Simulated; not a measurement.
**Ta: computed property card**

Ta:
```cif
data_Ta2
_chemical_formula_sum 'Ta2'
_space_group_name_H-M_alt 'Im-3m'
_space_group_IT_number 229
_space_group_name_Hall '-I 4 2 3'
_cell_length_a 3.25276
_cell_length_b 3.25276
_cell_length_c 3.25276
_cell_angle_alpha 90.000
_cell_angle_beta 90.000
_cell_angle_gamma 90.000
loop_
_atom_site_label
_atom_site_type_symbol
_atom_site_symmetry_multiplicity
_atom_site_Wyckoff_symbol
_atom_site_fract_x
_atom_site_fract_y
_atom_site_fract_z
_atom_site_occupancy
Ta1 Ta 2 a 0.00000 0.00000 0.00000 1
```
(The calculation used a cell of 1 atom; values per cell refer to that cell.)

Space group Im-3m (No. 229), bcc (W type); conventional cell a = b = c = 3.253 Å, α = β = γ = 90.00°.

Method: LDA in a plane-wave PAW code. The cell and atoms are relaxed at this level. Other levels are named where they apply.

**Cell and energy**

```yaml
volume_per_atom: 17.21 Å³
density: 17.46 g/cm³
```

**Electronic structure**

```yaml
electronic_character: metallic (no gap)
Density of states at the Fermi level: 1.3 states/eV per atom (mean over ±0.08 eV)
```

**Mechanics**

```yaml
Bulk modulus (Birch–Murnaghan fit): 220 GPa
Pressure derivative B′: 3.8
Elastic constants (relaxed ions, GPa): C11 = 303, C12 = 176, C44 = 70.6
mechanical_stability: stable (all eigenvalues of C positive)
hill_bulk_and_shear_moduli: 218 and 67.7 GPa
Young's modulus: 184 GPa
Poisson's ratio: 0.36
debye_temperature_from_the_elastic_constants: 256 K
```

Measured values beside these (the calculation is for a static lattice, so differences also hold thermal and zero-point effects unless the basis says static lattice):

| quantity | measured | LDA | basis and source |
|---|---|---|---|
| a (Å) | 3.299 | 3.253 | static lattice; 0 K; static lattice: zero-point anharmonic expansion removed; as given in Daniel Mejia-Rodriguez, S. B. Trickey, Physical review. B. (2018), arXiv:1807.09216 |
| B₀ (GPa) | 198 | 220 | static lattice; 0 K; corrected for temperature and zero-point phonon effects; as given in H. Levämäki, M. P. J. Punkkinen, K. Kokko et al., Physical Review B (2014), arXiv:1402.3671 |
| C11 (GPa) | 266 | 303 | 0 K or low temperature; 0 K; extrapolated to 0 K; zero-point effects included; as given in Rui Wang, Xiaoxiao Ma, Linfeng Zhang et al., Physical Review Materials (2022), arXiv:2209.12322 |
| C12 (GPa) | 158 | 176 | 0 K or low temperature; 0 K; extrapolated to 0 K; zero-point effects included; as given in Rui Wang, Xiaoxiao Ma, Linfeng Zhang et al., Physical Review Materials (2022), arXiv:2209.12322 |
| C44 (GPa) | 87.4 | 70.6 | 0 K or low temperature; 0 K; extrapolated to 0 K; zero-point effects included; as given in Rui Wang, Xiaoxiao Ma, Linfeng Zhang et al., Physical Review Materials (2022), arXiv:2209.12322 |

Symmetry was held in the LDA relaxation. The run is not spin-polarised. As this level gives no gap, shear constants depend on the k-mesh and smearing (Fermi–Dirac, 0.1 eV here). Scalar-relativistic: spin–orbit coupling is off unless named, which matters more the heavier the elements.

Potentials: the later of the program's two PAW sets.
